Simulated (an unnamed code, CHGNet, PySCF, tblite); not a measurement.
## Lattice constant a of zinc-blende GaP: levels of theory against measurement

Reference value: 5.439 Å (measured, static lattice: zero-point anharmonic expansion removed; as tabulated in Mejia-Rodriguez and Trickey (2018), arXiv:1807.09216).

```csv
level (code),value (Å),error (%)
GFN1-xTB (tblite),5.658,+4.03
CHGNet 0.3.0,5.502,+1.16
LDA (unnamed code),5.391,-0.88
PBE (unnamed code),5.506,+1.23
PBE-D4 (unnamed code),5.433,-0.11
r²SCAN-D4 (unnamed code),5.430,-0.17
PBE0 (unnamed code),5.460,+0.39
Hartree–Fock (unnamed code),5.548,+2.00
MP2 (PySCF),5.493 ± 0.02,+0.99
```

Once the reference is moved by up to 0.10 % (a margin picked here for doubts on the reference and the settings) and values within 0.10 % count as equal, the nearest can be PBE-D4 (-0.11 %), r²SCAN-D4 (-0.17 %) or PBE0 (+0.39 %). Of all levels in the table, GFN1-xTB (+4.03 %) misses by most. Within 0.5 %: PBE-D4, r²SCAN-D4, PBE0.

A ± on a computed value is a rough bar: the spread of its extrapolation, a floor set from checks against published values, or a statistical error. MP2: the 3d shell of Ga is left out of the correlation, and the bar doesn't cover this. GFN1-xTB: the method was fitted mainly to molecules. GFN1-xTB: the gap of the solid is closed in this run. GFN1-xTB: the run uses a supercell at the zone centre in place of a k mesh. Cutoffs and k meshes differ between the levels. The unnamed code's density-functional and Hartree–Fock values are scalar-relativistic unless marked +SOC, with PAW data made under PBE.

Machine-learned potentials (CHGNet 0.3.0) are trained on DFT data: a solid inside that data is no test of them.

Differences are worked out from the printed values.

The unnamed code is an electronic-structure program.
